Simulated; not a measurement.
# P2H4 (triplet): one geometry, many settings

What do other methods and options give for P2H4 (triplet) at this geometry, and how long do they take?

Program: an electronic-structure code, Gaussian basis. Level of theory: the settings change from run to run. These are calculated values, not measurements.

19 further runs of the same task are left out: 3 for a known fault of the program, 8 that didn't finish, 8 set aside as unsound or not needed.

## (1) What is computed

The geometry is a PBE0/def2-TZVP stationary point (not a proven minimum) of the parent state, kept for this charge and spin.

6 atoms, charge 0, spin multiplicity 3.

Atoms are counted from 1 here; the program's logs count them from 0.

Bond lengths: P1–P2 2.228 Å, P1–H3 1.422 Å, P1–H4 1.422 Å, P2–H5 1.422 Å, P2–H6 1.422 Å. Angles: P2–P1–H3 93.6°, P2–P1–H4 93.6°, H3–P1–H4 92.0°, P1–P2–H5 93.6°, P1–P2–H6 93.6°, H5–P2–H6 92.0°.

## (2) CCSD on UHF/cc-pVDZ

The input, in.yaml:

```yaml
crystal:
  periodic: [false, false, false]
  atoms:
    - {symbol: P, position_ang: [-0.131922, 0.000000, 1.106074]}
    - {symbol: P, position_ang: [0.131922, 0.000000, -1.106074]}
    - {symbol: H, position_ang: [0.834303, -1.022760, 1.311716]}
    - {symbol: H, position_ang: [0.834305, 1.022759, 1.311716]}
    - {symbol: H, position_ang: [-0.834305, -1.022759, -1.311716]}
    - {symbol: H, position_ang: [-0.834303, 1.022760, -1.311716]}
basis:
  gaussian: {orbitals: cc-pVDZ}
magnetization: {spin_polarized: true, initial_magnetization: 2}
correlation: {method: ccsd, electrons: outside_noble_gas}
```

The run is started by

```sh
> dft run in.yaml --threads 1 --pin off --events-out ev --progress --plain --max-ram 2393MiB
```

Output:

```text
Functional definition: HF
  name "HF"
  cite "Fock, Z. Phys. 61, 126 (1930) doi:10.1007/BF01340294"
  parent pbe
  exchange = exact_x
  correlation = 0
556 factors; integrals over basis functions are off by at most 1.2e-3 eV
mean field evaluation 1: about -18601.1474 eV, gradient 8.9e0 eV
mean field evaluation 2: about -18601.1576 eV, gradient 8.9e0 eV
mean field evaluation 4: about -18602.3923 eV, gradient 1.3e0 eV
mean field evaluation 8: about -18602.4706 eV, gradient 1.1e-2 eV
mean field evaluation 16: about -18602.3828 eV, gradient 1.3e0 eV
mean field evaluation 32: about -18602.3257 eV, gradient 1.9e0 eV
mean field evaluation 64: about -18600.3369 eV, gradient 1.1e-1 eV
mean field evaluation 96: about -18599.0953 eV, gradient 3.3e-4 eV
mean field evaluation 128: about -18600.5020 eV, gradient 2.6e-2 eV
mean field -18602.47064325 eV, -683.6281869319 hartree, gradient 1.8e-6 eV, S^2 2.017725; 9 other end points of the search recorded, 0 dependent functions left out
determinant -18602.47064325 eV, -683.6281869319 hartree, with singles and doubles -18610.26594156 eV, -683.9146588610 hartree
determinant -18600.83023172 eV, -683.5679029203 hartree, with singles and doubles -18609.05763935 eV, -683.8702545739 hartree
determinant -18600.50203020 eV, -683.5558417366 hartree, with singles and doubles -18608.68310240 eV, -683.8564905947 hartree
determinant -18600.33752705 eV, -683.5497963575 hartree, with singles and doubles -18608.67083434 eV, -683.8560397518 hartree
determinant -18599.31727990 eV, -683.5123029663 hartree, with singles and doubles -18607.32980476 eV, -683.8067578238 hartree
determinant -18599.09534938 eV, -683.5041471699 hartree, with singles and doubles -18607.51038806 eV, -683.8133941378 hartree
10 core orbitals not correlated: weight in the atoms' cores, before any rotation towards them, 1.000 or more for the frozen orbitals, at most 0.000 for the correlated occupied ones
reference -18602.47064325 eV, -683.6281869319 hartree; 8, 6 occupied and 38, 40 virtual orbitals, 556 factors
second order -6.56611736 eV of doubles, -0.00000000 eV of singles
cycle   1  -7.79529590 eV  change    2.4e-6 eV  update   1.4e-3
cycle   2  -7.79579612 eV  change   -5.0e-4 eV  update   1.1e-3
cycle   3  -7.79545909 eV  change    3.4e-4 eV  update   3.8e-4
cycle   4  -7.79549666 eV  change   -3.8e-5 eV  update   1.8e-4
cycle   5  -7.79572181 eV  change   -2.3e-4 eV  update   5.0e-5
cycle   6  -7.79577702 eV  change   -5.5e-5 eV  update   2.1e-5
cycle   7  -7.79575875 eV  change    1.8e-5 eV  update   1.0e-5
cycle   8  -7.79575041 eV  change    8.3e-6 eV  update   4.2e-6
Total energy: -18610.26639365 eV, -683.9146754751 hartree
```

Wall time 16 s (1 thread of Intel Xeon at 2.50GHz, shared host).

From the report: ⟨S²⟩ of the determinant 2.018 (pure triplet: 2.00); correlation -7.7958 eV; T1 0.019; largest double amplitude 0.06.

## (3) CCSD(T) on UHF/cc-pVDZ

Changes to in.yaml since step 2:

```diff
@@ -12,2 +12,4 @@
 magnetization: {spin_polarized: true, initial_magnetization: 2}
-correlation: {method: ccsd, electrons: outside_noble_gas}
+correlation: {method: ccsd_t, electrons: valence}
+scf: {omitted_lower_state_checks: [cluster_reference]}
+output: {forces: true}
```

The command is unchanged.

Output:

```text
Functional definition: HF
  name "HF"
  cite "Fock, Z. Phys. 61, 126 (1930) doi:10.1007/BF01340294"
  parent pbe
  exchange = exact_x
  correlation = 0
these checks for a lower state are left out or cut short: cluster_reference
556 factors; integrals over basis functions are off by at most 1.2e-3 eV
mean field evaluation 1: about -18601.1474 eV, gradient 8.9e0 eV
mean field evaluation 2: about -18601.1576 eV, gradient 8.9e0 eV
mean field evaluation 4: about -18602.3923 eV, gradient 1.3e0 eV
mean field evaluation 8: about -18602.4706 eV, gradient 1.1e-2 eV
mean field evaluation 16: about -18602.4364 eV, gradient 6.1e-1 eV
mean field -18602.47064325 eV, -683.6281869319 hartree, gradient 1.8e-6 eV, S^2 2.017725; 4 other end points of the search recorded, 0 dependent functions left out
10 core orbitals not correlated: weight in the atoms' cores, before any rotation towards them, 1.000 or more for the frozen orbitals, at most 0.000 for the correlated occupied ones
reference -18602.47064325 eV, -683.6281869319 hartree; 8, 6 occupied and 38, 40 virtual orbitals, 556 factors
second order -6.56611736 eV of doubles, -0.00000000 eV of singles
cycle   1  -7.43081033 eV  change   -8.6e-1 eV  update   7.8e-2
cycle   2  -7.76165133 eV  change   -3.3e-1 eV  update   2.9e-2
cycle   3  -7.79687544 eV  change   -3.5e-2 eV  update   1.2e-2
cycle   4  -7.79530023 eV  change    1.6e-3 eV  update   6.3e-3
cycle   5  -7.79529831 eV  change    1.9e-6 eV  update   3.1e-3
cycle   6  -7.79551604 eV  change   -2.2e-4 eV  update   1.4e-3
cycle   7  -7.79581472 eV  change   -3.0e-4 eV  update   7.0e-4
cycle   8  -7.79580618 eV  change    8.5e-6 eV  update   3.0e-4
cycle   9  -7.79573209 eV  change    7.4e-5 eV  update   1.2e-4
cycle  10  -7.79575883 eV  change   -2.7e-5 eV  update   4.8e-5
cycle  11  -7.79575897 eV  change   -1.4e-7 eV  update   2.0e-5
cycle  12  -7.79575841 eV  change    5.6e-7 eV  update   8.9e-6
cycle  13  -7.79575141 eV  change    7.0e-6 eV  update   4.3e-6
cycle  14  -7.79575080 eV  change    6.0e-7 eV  update   1.9e-6
cycle  15  -7.79575185 eV  change   -1.0e-6 eV  update   8.8e-7
cycle  16  -7.79575216 eV  change   -3.1e-7 eV  update   3.1e-7
perturbative correction -0.24619718 eV, -0.0090475796 hartree
the calculation of the forces begins
Total energy: -18610.51259259 eV, -683.9237231192 hartree
Atom 0 at    -0.131922     0.000000     1.106074 Å, force     0.349533     0.000000     4.542952 eV/Å
Atom 1 at     0.131922     0.000000    -1.106074 Å, force    -0.349533    -0.000000    -4.542952 eV/Å
Atom 2 at     0.834303    -1.022760     1.311716 Å, force    -0.263361    -0.310291     0.176803 eV/Å
Atom 3 at     0.834305     1.022759     1.311716 Å, force    -0.263361     0.310291     0.176803 eV/Å
Atom 4 at    -0.834305    -1.022759    -1.311716 Å, force     0.263361    -0.310291    -0.176803 eV/Å
Atom 5 at    -0.834303     1.022760    -1.311716 Å, force     0.263361     0.310291    -0.176803 eV/Å
Dipole moment:     0.000000    -0.000000    -0.000000 e Å
Checks for a lower state left out: cluster_reference
```

Run time: 16 s. Hardware: 1 thread of Intel Xeon at 2.50GHz, shared host.

From the report: ⟨S²⟩ of the determinant 2.018 (pure triplet: 2.00); correlation -8.0419 eV; T1 0.019; largest double amplitude 0.06.

## (4) BCCD(T) on UHF/def2-SVP

Changes to in.yaml since step 3:

```diff
@@ -10,6 +10,5 @@
 basis:
-  gaussian: {orbitals: cc-pVDZ}
+  gaussian: {orbitals: def2-SVP}
 magnetization: {spin_polarized: true, initial_magnetization: 2}
-correlation: {method: ccsd_t, electrons: valence}
-scf: {omitted_lower_state_checks: [cluster_reference]}
-output: {forces: true}
+correlation: {method: bccd_t, electrons: valence}
+accuracy: high
```

Launched as before.

Output:

```text
Functional definition: HF
  name "HF"
  cite "Fock, Z. Phys. 61, 126 (1930) doi:10.1007/BF01340294"
  parent pbe
  exchange = exact_x
  correlation = 0
1193 factors; integrals over basis functions are off by at most 3.0e-9 eV
mean field evaluation 1: about -18595.2015 eV, gradient 9.0e0 eV
mean field evaluation 2: about -18595.2167 eV, gradient 9.0e0 eV
mean field evaluation 4: about -18596.4254 eV, gradient 1.2e0 eV
mean field evaluation 8: about -18596.5007 eV, gradient 5.1e-2 eV
mean field evaluation 16: about -18595.2024 eV, gradient 9.0e0 eV
mean field evaluation 32: about -18594.6596 eV, gradient 2.4e0 eV
mean field evaluation 64: about -18594.3378 eV, gradient 3.0e-3 eV
mean field evaluation 96: about -18594.7437 eV, gradient 1.3e-1 eV
mean field -18596.50021078 eV, -683.4087775857 hartree, gradient 2.7e-8 eV, S^2 2.017318; 7 other end points of the search recorded, 0 dependent functions left out
determinant -18596.50021078 eV, -683.4087775857 hartree, with singles and doubles -18604.18754183 eV, -683.6912817909 hartree
determinant -18594.74237663 eV, -683.3441783722 hartree, with singles and doubles -18602.91799290 eV, -683.6446267282 hartree
determinant -18594.33782095 eV, -683.3293112251 hartree, with singles and doubles -18602.60472748 eV, -683.6331144364 hartree
determinant -18594.25651270 eV, -683.3263232021 hartree, with singles and doubles -18602.40987833 eV, -683.6259538622 hartree
determinant -18593.28256514 eV, -683.2905312894 hartree, with singles and doubles -18601.17571169 eV, -683.5805990750 hartree
determinant -18593.13593228 eV, -683.2851426310 hartree, with singles and doubles -18601.44330094 eV, -683.5904327986 hartree
10 core orbitals not correlated: weight in the atoms' cores, before any rotation towards them, 1.000 or more for the frozen orbitals, at most 0.000 for the correlated occupied ones
reference -18596.50021078 eV, -683.4087775857 hartree; 8, 6 occupied and 38, 40 virtual orbitals, 1193 factors
second order -6.45925156 eV of doubles, -0.00000000 eV of singles
cycle   1  -7.67717906 eV  change    1.0e-2 eV  update   5.6e-3
cycle   2  -7.67615361 eV  change    1.0e-3 eV  update   1.9e-3
cycle   3  -7.67523937 eV  change    9.1e-4 eV  update   1.4e-3
cycle   4  -7.67515353 eV  change    8.6e-5 eV  update   7.9e-4
cycle   5  -7.67521907 eV  change   -6.6e-5 eV  update   3.1e-4
cycle   6  -7.67517137 eV  change    4.8e-5 eV  update   1.0e-4
cycle   7  -7.67518223 eV  change   -1.1e-5 eV  update   3.5e-5
cycle   8  -7.67517298 eV  change    9.3e-6 eV  update   1.3e-5
cycle   9  -7.67516785 eV  change    5.1e-6 eV  update   5.8e-6
cycle  10  -7.67516724 eV  change    6.0e-7 eV  update   2.7e-6
cycle  11  -7.67516767 eV  change   -4.3e-7 eV  update   1.2e-6
cycle  12  -7.67516830 eV  change   -6.3e-7 eV  update   4.9e-7
cycle  13  -7.67516829 eV  change    1.3e-8 eV  update   2.3e-7
cycle  14  -7.67516832 eV  change   -3.0e-8 eV  update   9.0e-8
cycle  15  -7.67516831 eV  change    8.6e-9 eV  update   4.1e-8
cycle  16  -7.67516830 eV  change    4.0e-9 eV  update   2.4e-8
cycle  17  -7.67516835 eV  change   -4.5e-8 eV  update   9.9e-8
cycle  18  -7.67516836 eV  change   -8.6e-9 eV  update   3.4e-8
cycle  19  -7.67516836 eV  change   -1.5e-9 eV  update   9.7e-9
cycle  20  -7.67516836 eV  change   -1.0e-9 eV  update   3.4e-9
cycle  21  -7.67516836 eV  change  -1.4e-10 eV  update   1.3e-9
perturbative correction -0.25728426 eV, -0.0094550221 hartree
Total energy: -18604.43266340 eV, -683.7002898427 hartree
```

Wall time 29 s (1 thread of Intel Xeon at 2.50GHz, shared host); peak memory 0.32 GiB.

From the report: ⟨S²⟩ of the determinant 2.017 (pure triplet: 2.00); correlation -7.9325 eV; largest double amplitude 0.07.

## (5) NEVPT4(SD)(4,6)/STO-3G

Changes to in.yaml since step 4:

```diff
@@ -10,5 +10,5 @@
 basis:
-  gaussian: {orbitals: def2-SVP}
-magnetization: {spin_polarized: true, initial_magnetization: 2}
-correlation: {method: bccd_t, electrons: valence}
-accuracy: high
+  gaussian: {orbitals: STO-3G, point_charges: [{charge: -0.50, position_ang: [4.426, 0.741, -0.852]}]}
+magnetization: {spin_polarized: false, initial_magnetization: 2}
+correlation: {method: fic_nevpt4_sd, electrons: outside_noble_gas, active_space: {window: {electrons: 4, orbitals: 6}, states: [{multiplicity: 3, weights: [0.5, 1, 0.5, 0.5]}]}}
+scf: {lower_state_search: full}
```

Same command.

Output:

```text
Functional definition: HF
  name "HF"
  cite "Fock, Z. Phys. 61, 126 (1930) doi:10.1007/BF01340294"
  parent pbe
  exchange = exact_x
  correlation = 0
377 factors; integrals over basis functions are off by at most 2.4e-8 eV
mean field evaluation 1: about -18391.8370 eV, gradient 5.5e0 eV
mean field evaluation 2: about -18391.8952 eV, gradient 5.5e0 eV
mean field evaluation 4: about -18392.4852 eV, gradient 6.5e-1 eV
mean field evaluation 8: about -18392.4995 eV, gradient 8.2e-3 eV
mean field evaluation 16: about -18335.9100 eV, gradient 7.5e1 eV
mean field evaluation 32: about -18387.9483 eV, gradient 3.2e0 eV
mean field evaluation 64: about -18392.4995 eV, gradient 2.6e-5 eV
mean field -18392.49948710 eV, -675.9118892672 hartree, gradient 1.3e-6 eV, S^2 2.000000; 5 other end points of the search recorded, 0 dependent functions left out
reference -18392.49948710 eV, -675.9118892672 hartree; 18, 16 occupied and 4, 6 virtual orbitals, 377 factors
state -18392.58289029 eV, -675.9149542777 hartree
state -18389.81420476 eV, -675.8132069613 hartree
state -18389.28248181 eV, -675.7936665030 hartree
state -18388.61311775 eV, -675.7690678276 hartree
state -18392.58289029 eV, -675.9149542777 hartree; corrected -18394.98242016 eV, -676.0031353739 hartree
state -18389.81420476 eV, -675.8132069613 hartree; corrected -18392.29359939 eV, -675.9043230332 hartree
state -18389.28248181 eV, -675.7936665030 hartree; corrected -18391.82440531 eV, -675.8870804687 hartree
state -18388.61311775 eV, -675.7690678276 hartree; corrected -18391.53954501 eV, -675.8766120460 hartree
Total energy: -18392.58671385 eV, -675.9150947910 hartree
```

It took 4.4 s on 1 thread of Intel Xeon at 2.50GHz, shared host.

From the report: 225 determinants; active occupations (of the averaged states) 1.71, 1.26, 0.41, 0.41, 0.19, 0.01.

## (6) BCCD(T) on ROHF/cc-pVDZ

The input, in.yaml:

```yaml
crystal:
  periodic: [false, false, false]
  atoms:
    - {symbol: P, position_ang: [-0.131922, 0.000000, 1.106074]}
    - {symbol: P, position_ang: [0.131922, 0.000000, -1.106074]}
    - {symbol: H, position_ang: [0.834303, -1.022760, 1.311716]}
    - {symbol: H, position_ang: [0.834305, 1.022759, 1.311716]}
    - {symbol: H, position_ang: [-0.834305, -1.022759, -1.311716]}
    - {symbol: H, position_ang: [-0.834303, 1.022760, -1.311716]}
basis:
  gaussian: {orbitals: cc-pVDZ, point_charges: [{charge: 1.00, position_ang: [4.272, -0.055, 0.365]}]}
magnetization: {spin_polarized: false, initial_magnetization: 2}
correlation: {method: bccd_t, electrons: outside_noble_gas}
output: {forces: true}
```

Launched as before.

Output:

```text
Functional definition: HF
  name "HF"
  cite "Fock, Z. Phys. 61, 126 (1930) doi:10.1007/BF01340294"
  parent pbe
  exchange = exact_x
  correlation = 0
556 factors; integrals over basis functions are off by at most 1.2e-3 eV
mean field evaluation 1: about -18601.1129 eV, gradient 1.1e1 eV
mean field evaluation 2: about -18601.1235 eV, gradient 1.1e1 eV
mean field evaluation 4: about -18602.3587 eV, gradient 2.1e0 eV
mean field evaluation 8: about -18602.4186 eV, gradient 4.1e-3 eV
mean field evaluation 16: about -18602.4087 eV, gradient 2.5e-1 eV
mean field evaluation 32: about -18602.4144 eV, gradient 2.5e-1 eV
mean field evaluation 64: about -18600.6207 eV, gradient 4.2e-1 eV
mean field evaluation 96: about -18599.2195 eV, gradient 9.2e0 eV
mean field evaluation 128: about -18601.6437 eV, gradient 3.9e-4 eV
mean field evaluation 160: about -18600.3875 eV, gradient 5.7e0 eV
mean field -18602.41864679 eV, -683.6262760973 hartree, gradient 6.0e-6 eV, S^2 2.000000; 6 other end points of the search recorded, 0 dependent functions left out
mean field evaluation 192: about -18602.5526 eV, gradient 1.7e-1 eV
determinant -18602.41864679 eV, -683.6262760973 hartree, with singles and doubles -18610.32878252 eV, -683.9169682236 hartree
determinant -18601.64372189 eV, -683.5977981326 hartree, with singles and doubles -18609.44718683 eV, -683.8845701797 hartree
determinant -18601.30533969 eV, -683.5853628160 hartree, with singles and doubles -18609.16092279 eV, -683.8740501703 hartree
determinant -18600.62814770 eV, -683.5604764693 hartree, with singles and doubles -18608.91153105 eV, -683.8648851929 hartree
10 core orbitals not correlated: weight in the atoms' cores, before any rotation towards them, 1.000 or more for the frozen orbitals, at most 0.000 for the correlated occupied ones
reference -18602.41864679 eV, -683.6262760973 hartree; 8, 6 occupied and 38, 40 virtual orbitals, 556 factors
second order -6.59191127 eV of doubles, -0.08119573 eV of singles
cycle   1  -7.90516379 eV  change    5.0e-3 eV  update   6.9e-3
cycle   2  -7.90366313 eV  change    1.5e-3 eV  update   2.5e-3
cycle   3  -7.90204345 eV  change    1.6e-3 eV  update   1.6e-3
cycle   4  -7.90179430 eV  change    2.5e-4 eV  update   8.7e-4
cycle   5  -7.90187255 eV  change   -7.8e-5 eV  update   4.4e-4
cycle   6  -7.90180835 eV  change    6.4e-5 eV  update   2.2e-4
cycle   7  -7.90181233 eV  change   -4.0e-6 eV  update   1.0e-4
cycle   8  -7.90182114 eV  change   -8.8e-6 eV  update   4.9e-5
cycle   9  -7.90180232 eV  change    1.9e-5 eV  update   3.1e-5
cycle  10  -7.90180061 eV  change    1.7e-6 eV  update   2.2e-5
cycle  11  -7.90180356 eV  change   -2.9e-6 eV  update   1.3e-5
cycle  12  -7.90180838 eV  change   -4.8e-6 eV  update   6.7e-6
cycle  13  -7.90180754 eV  change    8.4e-7 eV  update   3.5e-6
cycle  14  -7.90180709 eV  change    4.6e-7 eV  update   1.6e-6
cycle  15  -7.90180713 eV  change   -4.2e-8 eV  update   7.1e-7
perturbative correction -0.25761801 eV, -0.0094672874 hartree
the calculation of the forces begins
Total energy: -18610.57807193 eV, -683.9261294406 hartree
Atom 0 at    -0.131922     0.000000     1.106074 Å, force     0.199884     0.004701     4.696740 eV/Å
Atom 1 at     0.131922     0.000000    -1.106074 Å, force    -0.407030    -0.002073    -4.745128 eV/Å
Atom 2 at     0.834303    -1.022760     1.311716 Å, force    -0.201617    -0.364877     0.184891 eV/Å
Atom 3 at     0.834305     1.022759     1.311716 Å, force    -0.206098     0.361849     0.186241 eV/Å
Atom 4 at    -0.834305    -1.022759    -1.311716 Å, force     0.340124    -0.299802    -0.150948 eV/Å
Atom 5 at    -0.834303     1.022760    -1.311716 Å, force     0.341967     0.299271    -0.149064 eV/Å
Dipole moment:    -0.265092     0.004320    -0.020766 e Å
```

Run time: 34 s. Hardware: 1 thread of Intel Xeon at 2.50GHz, shared host; peak memory 0.29 GiB.

From the report: correlation -8.1594 eV; largest double amplitude 0.06.

## (7) CASSCF(4,4)/6-31G

Changes to in.yaml since step 6:

```diff
@@ -10,5 +10,5 @@
 basis:
-  gaussian: {orbitals: cc-pVDZ, point_charges: [{charge: 1.00, position_ang: [4.272, -0.055, 0.365]}]}
+  gaussian: {orbitals: 6-31G}
 magnetization: {spin_polarized: false, initial_magnetization: 2}
-correlation: {method: bccd_t, electrons: outside_noble_gas}
+correlation: {active_space: {window: {electrons: 4, orbitals: 4}}}
 output: {forces: true}
```

Launched as before.

Output:

```text
Functional definition: HF
  name "HF"
  cite "Fock, Z. Phys. 61, 126 (1930) doi:10.1007/BF01340294"
  parent pbe
  exchange = exact_x
  correlation = 0
408 factors; integrals over basis functions are off by at most 2.4e-4 eV
mean field evaluation 1: about -18597.7222 eV, gradient 1.0e1 eV
mean field evaluation 2: about -18597.7335 eV, gradient 1.0e1 eV
mean field evaluation 4: about -18598.6595 eV, gradient 9.5e-1 eV
mean field evaluation 8: about -18598.6910 eV, gradient 1.5e-2 eV
mean field -18598.69101486 eV, -683.4892881506 hartree, gradient 3.1e-6 eV, S^2 2.000000; 0 other end points of the search recorded, 0 dependent functions left out
reference -18598.69101486 eV, -683.4892881506 hartree; 18, 16 occupied and 16, 18 virtual orbitals, 408 factors
state -18599.16871847 eV, -683.5068434345 hartree
the calculation of the forces begins
WARN: the results are in doubt because the forces break the atoms' symmetry
Total energy: -18599.16871847 eV, -683.5068434345 hartree
Atom 0 at    -0.131922     0.000000     1.106074 Å, force     0.608824     0.001718     6.738998 eV/Å
Atom 1 at     0.131922     0.000000    -1.106074 Å, force    -0.159691    -0.424896    -6.621773 eV/Å
Atom 2 at     0.834303    -1.022760     1.311716 Å, force    -0.400972    -0.312181     0.292851 eV/Å
Atom 3 at     0.834305     1.022759     1.311716 Å, force    -0.405377     0.312272     0.299586 eV/Å
Atom 4 at    -0.834305    -1.022759    -1.311716 Å, force     0.376446    -0.275707    -0.310894 eV/Å
Atom 5 at    -0.834303     1.022760    -1.311716 Å, force    -0.019230     0.698794    -0.398768 eV/Å
Dipole moment:    -0.006703     0.009062    -0.013778 e Å
In doubt: the forces break the atoms' symmetry
```

It took 3.8 s on 1 thread of Intel Xeon at 2.50GHz, shared host.

From the report: 36 determinants; active occupations 1.97, 1.00, 1.00, 0.03. Mind the lines of doubt at the end of the log.

(Part 1 of 2 ends here.)
